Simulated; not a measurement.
# SiO (singlet): correlated methods under varied settings

What do other methods and options give for SiO (singlet) at this geometry, and how long do they take?

Program: an electronic-structure code, Gaussian basis. Level of theory: the settings change from run to run. These are calculated values, not measurements.

6 further runs of the same task are left out: 2 that didn't finish, 4 set aside as unsound or not needed.

## 1. The geometry

The geometry is a PBE0/def2-TZVP stationary point (not a proven minimum).

2 atoms, charge 0, spin multiplicity 1.

Atoms are counted from 1 here; the program's logs count them from 0.

Bond lengths: Si1–O2 1.509 Å.

## 2. MRCISD+Q(relaxed)(2,8)/6-31G

Contents of in.yaml:

```yaml
crystal:
  periodic: [false, false, false]
  atoms:
    - {symbol: Si, position_ang: [0.000000, 0.000000, 0.000000]}
    - {symbol: O, position_ang: [0.000000, 0.000000, 1.508831]}
basis:
  gaussian: {orbitals: 6-31G}
correlation: {method: fic_mrcisd_q_relaxed, electrons: valence, active_space: {window: {electrons: 2, orbitals: 8}}}
scf: {lower_state_search: light}
```

Run with:

```bash
dft run in.yaml --threads 1 --pin off --events-out ev --progress --plain --max-ram 2176MiB
```

Log:

```text
Functional definition: HF
  name "HF"
  cite "Fock, Z. Phys. 61, 126 (1930) doi:10.1007/BF01340294"
  parent pbe
  exchange = exact_x
  correlation = 0
216 factors; integrals over basis functions are off by at most 1.2e-4 eV
mean field evaluation 1: about -9892.0147 eV, gradient 4.5e1 eV
mean field evaluation 2: about -9892.0192 eV, gradient 4.5e1 eV
mean field evaluation 4: about -9896.7865 eV, gradient 1.5e0 eV
mean field evaluation 8: about -9896.8009 eV, gradient 6.5e-2 eV
mean field -9896.80091159 eV, -363.7007252083 hartree, gradient 2.1e-6 eV, S^2 0.000000; 0 other end points of the search recorded, 0 dependent functions left out
reference -9896.80091159 eV, -363.7007252083 hartree; 11, 11 occupied and 11, 11 virtual orbitals, 216 factors
state -9897.54757906 eV, -363.7281647317 hartree
contracted CI cycle   1: correlation 0.00000000 eV, 0.0000000000 hartree, residual 1.80e1 eV
contracted CI cycle   2: correlation -3.65577231 eV, -0.1343471545 hartree, residual 4.94e0 eV
contracted CI cycle   3: correlation -4.08856565 eV, -0.1502520164 hartree, residual 2.45e0 eV
contracted CI cycle   4: correlation -4.21758527 eV, -0.1549933997 hartree, residual 1.30e0 eV
contracted CI cycle   5: correlation -4.25873553 eV, -0.1565056440 hartree, residual 7.32e-1 eV
contracted CI cycle   6: correlation -4.27138804 eV, -0.1569706152 hartree, residual 3.99e-1 eV
contracted CI cycle   7: correlation -4.27415122 eV, -0.1570721603 hartree, residual 1.84e-1 eV
contracted CI cycle   8: correlation -4.27481780 eV, -0.1570966567 hartree, residual 9.97e-2 eV
contracted CI cycle   9: correlation -4.27503629 eV, -0.1571046859 hartree, residual 4.46e-2 eV
contracted CI cycle  10: correlation -4.27507656 eV, -0.1571061660 hartree, residual 2.04e-2 eV
contracted CI cycle  11: correlation -4.27508373 eV, -0.1571064294 hartree, residual 7.90e-3 eV
contracted CI cycle  12: correlation -4.27508472 eV, -0.1571064656 hartree, residual 3.08e-3 eV
contracted CI cycle  13: correlation -4.27508488 eV, -0.1571064716 hartree, residual 1.38e-3 eV
state -9897.54757906 eV, -363.7281647317 hartree; corrected -9902.20536070 eV, -363.8993350500 hartree
state -9897.35831638 eV, -363.7212094567 hartree
contracted CI cycle   1: correlation 0.00000000 eV, 0.0000000000 hartree, residual 1.92e1 eV
contracted CI cycle   2: correlation -4.09638402 eV, -0.1505393361 hartree, residual 3.57e0 eV
contracted CI cycle   3: correlation -4.37190336 eV, -0.1606644852 hartree, residual 1.60e0 eV
contracted CI cycle   4: correlation -4.41854678 eV, -0.1623785992 hartree, residual 5.45e-1 eV
contracted CI cycle   5: correlation -4.42501269 eV, -0.1626162170 hartree, residual 1.85e-1 eV
contracted CI cycle   6: correlation -4.42570981 eV, -0.1626418356 hartree, residual 6.38e-2 eV
contracted CI cycle   7: correlation -4.42578142 eV, -0.1626444673 hartree, residual 2.37e-2 eV
contracted CI cycle   8: correlation -4.42579050 eV, -0.1626448009 hartree, residual 8.57e-3 eV
contracted CI cycle   9: correlation -4.42579194 eV, -0.1626448539 hartree, residual 3.31e-3 eV
contracted CI cycle  10: correlation -4.42579219 eV, -0.1626448629 hartree, residual 1.33e-3 eV
contracted CI cycle  11: correlation -4.42579222 eV, -0.1626448643 hartree, residual 5.16e-4 eV
state -9897.35831638 eV, -363.7212094567 hartree; corrected -9902.14500354 eV, -363.8971169651 hartree
state -9897.54757906 eV, -363.7281647317 hartree; corrected -9902.20536070 eV, -363.8993350500 hartree
WARN: 3 active orbitals are nearly empty or full. The corrections depend on them more than the energy does, and are more stable in an active space without them
Total energy: -9902.20536070 eV, -363.8993350500 hartree
```

It took 4 s on 1 thread of Intel Xeon 6975P-C, shared host.

From the report: 34 determinants; active occupations 1.93, 0.07, 0.00, 0.00, 0.00, 0.00, 0.00, 0.00. The report marks this result as in doubt.

## 3. MRCISD+Q(relaxed)(4,5)/6-31G

Contents of in.yaml:

```yaml
crystal:
  periodic: [false, false, false]
  atoms:
    - {symbol: Si, position_ang: [0.000000, 0.000000, 0.000000]}
    - {symbol: O, position_ang: [0.000000, 0.000000, 1.508831]}
basis:
  gaussian: {orbitals: 6-31G}
correlation: {method: fic_mrcisd_q_relaxed, electrons: valence, active_space: {window: {electrons: 4, orbitals: 5}, states: [{multiplicity: 1, weights: [1, 1, 0.5, 0.5]}]}}
```

The command is unchanged.

Log:

```text
Functional definition: HF
  name "HF"
  cite "Fock, Z. Phys. 61, 126 (1930) doi:10.1007/BF01340294"
  parent pbe
  exchange = exact_x
  correlation = 0
392 factors; integrals over basis functions are off by at most 7.4e-8 eV
mean field evaluation 1: about -9892.0145 eV, gradient 4.5e1 eV
mean field evaluation 2: about -9892.0191 eV, gradient 4.5e1 eV
mean field evaluation 4: about -9896.7867 eV, gradient 1.5e0 eV
mean field evaluation 8: about -9896.8010 eV, gradient 6.5e-2 eV
mean field -9896.80106318 eV, -363.7007307791 hartree, gradient 2.1e-6 eV, S^2 0.000000; 0 other end points of the search recorded, 0 dependent functions left out
reference -9896.80106318 eV, -363.7007307791 hartree; 11, 11 occupied and 11, 11 virtual orbitals, 392 factors
state -9898.62147166 eV, -363.7676295568 hartree
state -9893.41827495 eV, -363.5764156046 hartree
state -9893.17006045 eV, -363.5672938900 hartree
state -9893.01557662 eV, -363.5616167140 hartree
contracted CI cycle   1: correlation -0.00000000 eV, -0.0000000000 hartree, residual 1.61e1 eV
contracted CI cycle   2: correlation -3.15319980 eV, -0.1158779552 hartree, residual 3.57e0 eV
contracted CI cycle   3: correlation -3.36155569 eV, -0.1235348931 hartree, residual 2.11e0 eV
contracted CI cycle   4: correlation -3.42774138 eV, -0.1259671721 hartree, residual 6.61e-1 eV
contracted CI cycle   5: correlation -3.43600894 eV, -0.1262709995 hartree, residual 3.26e-1 eV
contracted CI cycle   6: correlation -3.43754535 eV, -0.1263274617 hartree, residual 1.37e-1 eV
contracted CI cycle   7: correlation -3.43786974 eV, -0.1263393826 hartree, residual 4.54e-2 eV
contracted CI cycle   8: correlation -3.43790660 eV, -0.1263407374 hartree, residual 1.52e-2 eV
contracted CI cycle   9: correlation -3.43791076 eV, -0.1263408900 hartree, residual 5.42e-3 eV
contracted CI cycle  10: correlation -3.43791125 eV, -0.1263409081 hartree, residual 3.14e-3 eV
contracted CI cycle  11: correlation -3.43791141 eV, -0.1263409141 hartree, residual 1.41e-3 eV
state -9898.62147166 eV, -363.7676295568 hartree; corrected -9902.28179622 eV, -363.9021440034 hartree
contracted CI cycle   1: correlation -0.00000000 eV, -0.0000000000 hartree, residual 1.49e1 eV
contracted CI cycle   2: correlation -2.70233009 eV, -0.0993087991 hartree, residual 2.70e0 eV
contracted CI cycle   3: correlation -2.83915601 eV, -0.1043370589 hartree, residual 1.17e0 eV
contracted CI cycle   4: correlation -2.86379022 eV, -0.1052423494 hartree, residual 5.28e-1 eV
contracted CI cycle   5: correlation -2.86982912 eV, -0.1054642749 hartree, residual 2.29e-1 eV
contracted CI cycle   6: correlation -2.87083419 eV, -0.1055012105 hartree, residual 7.94e-2 eV
contracted CI cycle   7: correlation -2.87098391 eV, -0.1055067128 hartree, residual 4.81e-2 eV
contracted CI cycle   8: correlation -2.87103467 eV, -0.1055085780 hartree, residual 2.46e-2 eV
contracted CI cycle   9: correlation -2.87105146 eV, -0.1055091949 hartree, residual 1.26e-2 eV
contracted CI cycle  10: correlation -2.87105589 eV, -0.1055093579 hartree, residual 6.27e-3 eV
contracted CI cycle  11: correlation -2.87105673 eV, -0.1055093887 hartree, residual 2.67e-3 eV
contracted CI cycle  12: correlation -2.87105686 eV, -0.1055093935 hartree, residual 1.40e-3 eV
state -9893.41827495 eV, -363.5764156046 hartree; corrected -9896.44846293 eV, -363.6877729591 hartree
contracted CI cycle   1: correlation 0.00000000 eV, 0.0000000000 hartree, residual 1.55e1 eV
contracted CI cycle   2: correlation -2.89236225 eV, -0.1062923521 hartree, residual 2.95e0 eV
contracted CI cycle   3: correlation -3.06576545 eV, -0.1126648022 hartree, residual 5.92e0 eV
contracted CI cycle   4: correlation -2.80991011 eV, -0.1032622919 hartree, residual 3.91e0 eV
contracted CI cycle   5: correlation -3.05093615 eV, -0.1121198356 hartree, residual 1.44e0 eV
contracted CI cycle   6: correlation -3.07416558 eV, -0.1129735015 hartree, residual 7.95e-1 eV
contracted CI cycle   7: correlation -3.16993273 eV, -0.1164928792 hartree, residual 5.75e0 eV
contracted CI cycle   8: correlation -3.07806590 eV, -0.1131168355 hartree, residual 6.17e-1 eV
contracted CI cycle   9: correlation -3.08649996 eV, -0.1134267814 hartree, residual 4.70e-1 eV
contracted CI cycle  10: correlation -3.08853485 eV, -0.1135015622 hartree, residual 2.40e-1 eV
contracted CI cycle  11: correlation -3.08976165 eV, -0.1135466464 hartree, residual 2.23e-1 eV
contracted CI cycle  12: correlation -3.08878101 eV, -0.1135106085 hartree, residual 2.66e-1 eV
contracted CI cycle  13: correlation -3.08950844 eV, -0.1135373411 hartree, residual 1.40e-1 eV
contracted CI cycle  14: correlation -3.08969404 eV, -0.1135441617 hartree, residual 6.56e-2 eV
contracted CI cycle  15: correlation -3.08978653 eV, -0.1135475605 hartree, residual 4.47e-2 eV
contracted CI cycle  16: correlation -3.08990476 eV, -0.1135519055 hartree, residual 1.08e-1 eV
contracted CI cycle  17: correlation -3.08977565 eV, -0.1135471609 hartree, residual 4.65e-2 eV
contracted CI cycle  18: correlation -3.08980184 eV, -0.1135481233 hartree, residual 1.77e-2 eV
contracted CI cycle  19: correlation -3.08980774 eV, -0.1135483403 hartree, residual 1.59e-2 eV
contracted CI cycle  20: correlation -3.08981023 eV, -0.1135484315 hartree, residual 1.04e-2 eV
contracted CI cycle  21: correlation -3.08980449 eV, -0.1135482207 hartree, residual 2.96e-2 eV
contracted CI cycle  22: correlation -3.08981090 eV, -0.1135484561 hartree, residual 7.36e-3 eV
contracted CI cycle  23: correlation -3.08981172 eV, -0.1135484865 hartree, residual 6.97e-3 eV
contracted CI cycle  24: correlation -3.08981229 eV, -0.1135485072 hartree, residual 3.95e-3 eV
contracted CI cycle  25: correlation -3.08981273 eV, -0.1135485235 hartree, residual 4.96e-3 eV
contracted CI cycle  26: correlation -3.08981244 eV, -0.1135485129 hartree, residual 3.12e-3 eV
contracted CI cycle  27: correlation -3.08981256 eV, -0.1135485171 hartree, residual 2.49e-3 eV
contracted CI cycle  28: correlation -3.08981264 eV, -0.1135485202 hartree, residual 9.32e-4 eV
state -9893.17006045 eV, -363.5672938900 hartree; corrected -9896.44708307 eV, -363.6877222500 hartree
contracted CI cycle   1: correlation 0.00000000 eV, 0.0000000000 hartree, residual 1.59e1 eV
contracted CI cycle   2: correlation -3.02927755 eV, -0.1113238966 hartree, residual 2.99e0 eV
contracted CI cycle   3: correlation -3.19946978 eV, -0.1175783457 hartree, residual 1.15e0 eV
contracted CI cycle   4: correlation -3.22341935 eV, -0.1184584763 hartree, residual 4.93e-1 eV
contracted CI cycle   5: correlation -3.22901390 eV, -0.1186640720 hartree, residual 2.07e-1 eV
contracted CI cycle   6: correlation -3.22981023 eV, -0.1186933367 hartree, residual 8.46e-2 eV
contracted CI cycle   7: correlation -3.22995701 eV, -0.1186987309 hartree, residual 4.78e-2 eV
contracted CI cycle   8: correlation -3.23000598 eV, -0.1187005304 hartree, residual 2.18e-2 eV
contracted CI cycle   9: correlation -3.23001932 eV, -0.1187010207 hartree, residual 1.25e-2 eV
contracted CI cycle  10: correlation -3.23002360 eV, -0.1187011778 hartree, residual 7.18e-3 eV
contracted CI cycle  11: correlation -3.23002492 eV, -0.1187012265 hartree, residual 3.42e-3 eV
contracted CI cycle  12: correlation -3.23002516 eV, -0.1187012353 hartree, residual 1.67e-3 eV
contracted CI cycle  13: correlation -3.23002519 eV, -0.1187012363 hartree, residual 1.24e-3 eV
state -9893.01557662 eV, -363.5616167140 hartree; corrected -9896.44240501 eV, -363.6875503344 hartree
Total energy: -9898.39166773 eV, -363.7591844183 hartree
```

It took 1.4 s on 1 thread of Intel Xeon 6975P-C, shared host.

From the report: 100 determinants; active occupations (of the averaged states) 1.69, 1.54, 0.46, 0.30, 0.01.

## 4. BCCD on RHF/6-31G

Contents of in.yaml:

```yaml
crystal:
  periodic: [false, false, false]
  atoms:
    - {symbol: Si, position_ang: [0.000000, 0.000000, 0.000000]}
    - {symbol: O, position_ang: [0.000000, 0.000000, 1.508831]}
basis:
  gaussian: {orbitals: 6-31G}
magnetization: {spin_polarized: false}
correlation: {method: bccd, electrons: outside_noble_gas, diis_vectors: 4}
accuracy: high
scf: {omitted_lower_state_checks: [cluster_reference]}
```

Same command.

Log:

```text
Functional definition: HF
  name "HF"
  cite "Fock, Z. Phys. 61, 126 (1930) doi:10.1007/BF01340294"
  parent pbe
  exchange = exact_x
  correlation = 0
these checks for a lower state are left out or cut short: cluster_reference
411 factors; integrals over basis functions are off by at most 3.5e-9 eV
mean field evaluation 1: about -9892.0143 eV, gradient 4.5e1 eV
mean field evaluation 2: about -9892.0190 eV, gradient 4.5e1 eV
mean field evaluation 4: about -9896.7868 eV, gradient 1.5e0 eV
mean field evaluation 8: about -9896.8010 eV, gradient 6.5e-2 eV
mean field evaluation 16: about -9896.8011 eV, gradient 2.6e-8 eV
mean field -9896.80106322 eV, -363.7007307805 hartree, gradient 2.6e-8 eV, S^2 0.000000; 0 other end points of the search recorded, 0 dependent functions left out
6 core orbitals not correlated: weight in the atoms' cores, before any rotation towards them, 1.000 or more for the frozen orbitals, at most 0.000 for the correlated occupied ones
reference -9896.80106322 eV, -363.7007307805 hartree; 5, 5 occupied and 11, 11 virtual orbitals, 411 factors
second order -5.44041738 eV of doubles, -0.00000000 eV of singles
cycle   1  -4.56557288 eV  change    8.7e-1 eV  update   1.6e-1
cycle   2  -5.05241784 eV  change   -4.9e-1 eV  update   1.1e-1
cycle   3  -5.15260518 eV  change   -1.0e-1 eV  update   2.7e-2
cycle   4  -5.14493650 eV  change    7.7e-3 eV  update   1.1e-2
cycle   5  -5.14526940 eV  change   -3.3e-4 eV  update   2.6e-3
cycle   6  -5.14680823 eV  change   -1.5e-3 eV  update   7.8e-4
cycle   7  -5.14574134 eV  change    1.1e-3 eV  update   2.1e-4
cycle   8  -5.14576441 eV  change   -2.3e-5 eV  update   7.4e-5
cycle   9  -5.14579879 eV  change   -3.4e-5 eV  update   3.7e-5
cycle  10  -5.14573911 eV  change    6.0e-5 eV  update   1.1e-5
cycle  11  -5.14574408 eV  change   -5.0e-6 eV  update   4.0e-6
cycle  12  -5.14574934 eV  change   -5.3e-6 eV  update   1.4e-6
cycle  13  -5.14574801 eV  change    1.3e-6 eV  update   5.3e-7
cycle  14  -5.14574824 eV  change   -2.3e-7 eV  update   1.6e-7
cycle  15  -5.14574851 eV  change   -2.7e-7 eV  update   6.5e-8
cycle  16  -5.14574847 eV  change    3.9e-8 eV  update   8.6e-8
cycle  17  -5.14574853 eV  change   -6.1e-8 eV  update   3.5e-8
cycle  18  -5.14574850 eV  change    3.0e-8 eV  update   1.5e-8
cycle  19  -5.14574852 eV  change   -1.6e-8 eV  update   7.1e-9
cycle  20  -5.14574851 eV  change    5.4e-9 eV  update   3.3e-9
cycle  21  -5.14574852 eV  change   -1.2e-9 eV  update   1.4e-9
cycle  22  -5.14574852 eV  change  -2.8e-10 eV  update  7.1e-10
Total energy: -9901.94681173 eV, -363.8898335506 hartree
Checks for a lower state left out: cluster_reference
```

It took 0.36 s on 1 thread of Intel Xeon 6975P-C, shared host.

From the report: correlation -5.1457 eV; largest double amplitude 0.08.

## 5. CCSD on RHF/x2c-TZVPPall

Contents of in.yaml:

```yaml
crystal:
  periodic: [false, false, false]
  atoms:
    - {symbol: Si, position_ang: [0.000000, 0.000000, 0.000000]}
    - {symbol: O, position_ang: [0.000000, 0.000000, 1.508831]}
basis:
  gaussian: {orbitals: x2c-TZVPPall}
magnetization: {spin_polarized: false}
hamiltonian: {pseudopotentials: {relativity: scalar}}
correlation: {method: ccsd, electrons: outside_noble_gas}
output: {forces: true}
```

Launched as before.

Log:

```text
Functional definition: HF
  name "HF"
  cite "Fock, Z. Phys. 61, 126 (1930) doi:10.1007/BF01340294"
  parent pbe
  exchange = exact_x
  correlation = 0
450 factors; integrals over basis functions are off by at most 1.5e-3 eV
mean field evaluation 1: about -9913.6036 eV, gradient 4.9e1 eV
mean field evaluation 2: about -9913.6058 eV, gradient 4.9e1 eV
mean field evaluation 4: about -9918.4253 eV, gradient 2.7e0 eV
mean field evaluation 8: about -9918.4600 eV, gradient 1.2e-1 eV
mean field evaluation 16: about -9918.4541 eV, gradient 5.9e-1 eV
mean field -9918.46009101 eV, -364.4966853709 hartree, gradient 7.0e-6 eV, S^2 0.000000; 0 other end points of the search recorded, 0 dependent functions left out
6 core orbitals not correlated: weight in the atoms' cores, before any rotation towards them, 1.000 or more for the frozen orbitals, at most 0.000 for the correlated occupied ones
reference -9918.46009101 eV, -364.4966853709 hartree; 5, 5 occupied and 62, 62 virtual orbitals, 450 factors
second order -9.11228952 eV of doubles, -0.00000000 eV of singles
cycle   1  -8.69709437 eV  change    4.2e-1 eV  update   1.3e-1
cycle   2  -9.05837560 eV  change   -3.6e-1 eV  update   5.5e-2
cycle   3  -9.18810819 eV  change   -1.3e-1 eV  update   2.5e-2
cycle   4  -9.16814252 eV  change    2.0e-2 eV  update   6.7e-3
cycle   5  -9.16855931 eV  change   -4.2e-4 eV  update   2.5e-3
cycle   6  -9.16931847 eV  change   -7.6e-4 eV  update   8.3e-4
cycle   7  -9.16876437 eV  change    5.5e-4 eV  update   2.8e-4
cycle   8  -9.16878129 eV  change   -1.7e-5 eV  update   7.5e-5
cycle   9  -9.16878859 eV  change   -7.3e-6 eV  update   2.4e-5
cycle  10  -9.16876869 eV  change    2.0e-5 eV  update   7.9e-6
cycle  11  -9.16876864 eV  change    5.2e-8 eV  update   3.6e-6
the calculation of the forces begins
Total energy: -9927.62885965 eV, -364.8336314036 hartree
Relativity: scalar
Atom 0 at     0.000000     0.000000     0.000000 Å, force    -0.000000     0.000000    -0.025935 eV/Å
Atom 1 at     0.000000     0.000000     1.508831 Å, force     0.000000    -0.000000     0.025934 eV/Å
Dipole moment:    -0.000000    -0.000000    -0.652345 e Å
```

Wall time 2.7 s (1 thread of Intel Xeon 6975P-C, shared host).

From the report: correlation -9.1688 eV; T1 0.026; largest double amplitude 0.07.

## 6. BCCD on UHF/6-31G

Contents of in.yaml:

```yaml
crystal:
  periodic: [false, false, false]
  atoms:
    - {symbol: Si, position_ang: [0.000000, 0.000000, 0.000000]}
    - {symbol: O, position_ang: [0.000000, 0.000000, 1.508831]}
basis:
  gaussian: {orbitals: 6-31G}
magnetization: {spin_polarized: true, initial_magnetization: 0}
correlation: {method: bccd, electrons: all}
accuracy: high
scf: {omitted_lower_state_checks: [cluster_reference]}
output: {forces: true}
```

The command is unchanged.

Log:

```text
Functional definition: HF
  name "HF"
  cite "Fock, Z. Phys. 61, 126 (1930) doi:10.1007/BF01340294"
  parent pbe
  exchange = exact_x
  correlation = 0
these checks for a lower state are left out or cut short: cluster_reference
411 factors; integrals over basis functions are off by at most 3.5e-9 eV
mean field evaluation 1: about -9891.9298 eV, gradient 3.2e1 eV
mean field evaluation 2: about -9891.9756 eV, gradient 3.2e1 eV
mean field evaluation 4: about -9896.7632 eV, gradient 1.1e0 eV
mean field evaluation 8: about -9896.8011 eV, gradient 3.3e-5 eV
mean field evaluation 16: about -9895.0715 eV, gradient 9.8e0 eV
mean field evaluation 32: about -9893.1784 eV, gradient 3.5e-1 eV
mean field -9896.80106322 eV, -363.7007307805 hartree, gradient 6.0e-8 eV, S^2 0.000000; 4 other end points of the search recorded, 0 dependent functions left out
reference -9896.80106322 eV, -363.7007307805 hartree; 11, 11 occupied and 11, 11 virtual orbitals, 411 factors
second order -5.57116845 eV of doubles, -0.00000000 eV of singles
cycle   1  -4.68604482 eV  change    8.9e-1 eV  update   1.6e-1
cycle   2  -5.17755634 eV  change   -4.9e-1 eV  update   1.1e-1
cycle   3  -5.26976334 eV  change   -9.2e-2 eV  update   2.9e-2
cycle   4  -5.26550993 eV  change    4.3e-3 eV  update   1.1e-2
cycle   5  -5.26509698 eV  change    4.1e-4 eV  update   2.5e-3
cycle   6  -5.26554905 eV  change   -4.5e-4 eV  update   7.8e-4
cycle   7  -5.26492713 eV  change    6.2e-4 eV  update   2.4e-4
cycle   8  -5.26482622 eV  change    1.0e-4 eV  update   6.2e-5
cycle   9  -5.26485760 eV  change   -3.1e-5 eV  update   2.5e-5
cycle  10  -5.26485389 eV  change    3.7e-6 eV  update   5.8e-6
cycle  11  -5.26485035 eV  change    3.5e-6 eV  update   1.7e-6
cycle  12  -5.26485175 eV  change   -1.4e-6 eV  update   6.7e-7
cycle  13  -5.26485214 eV  change   -3.9e-7 eV  update   1.6e-7
cycle  14  -5.26485190 eV  change    2.4e-7 eV  update   5.4e-8
cycle  15  -5.26485181 eV  change    9.2e-8 eV  update   8.5e-8
cycle  16  -5.26485178 eV  change    2.6e-8 eV  update   3.1e-8
cycle  17  -5.26485178 eV  change  -1.7e-10 eV  update   1.3e-8
cycle  18  -5.26485178 eV  change   -1.0e-9 eV  update   6.6e-9
cycle  19  -5.26485179 eV  change   -2.9e-9 eV  update   2.9e-9
cycle  20  -5.26485179 eV  change   8.3e-11 eV  update   1.2e-9
the calculation of the forces begins
Total energy: -9902.06591500 eV, -363.8942105151 hartree
Atom 0 at     0.000000     0.000000     0.000000 Å, force     0.000000    -0.000000    -5.070483 eV/Å
Atom 1 at     0.000000     0.000000     1.508831 Å, force    -0.000000     0.000000     5.070483 eV/Å
Dipole moment:    -0.000000     0.000000    -0.616486 e Å
Checks for a lower state left out: cluster_reference
```

Wall time 1.7 s (1 thread of Intel Xeon 6975P-C, shared host).

From the report: ⟨S²⟩ of the determinant 0.000 (pure singlet: 0.00); correlation -5.2649 eV; largest double amplitude 0.08.

(Part 1 of 2 ends here.)
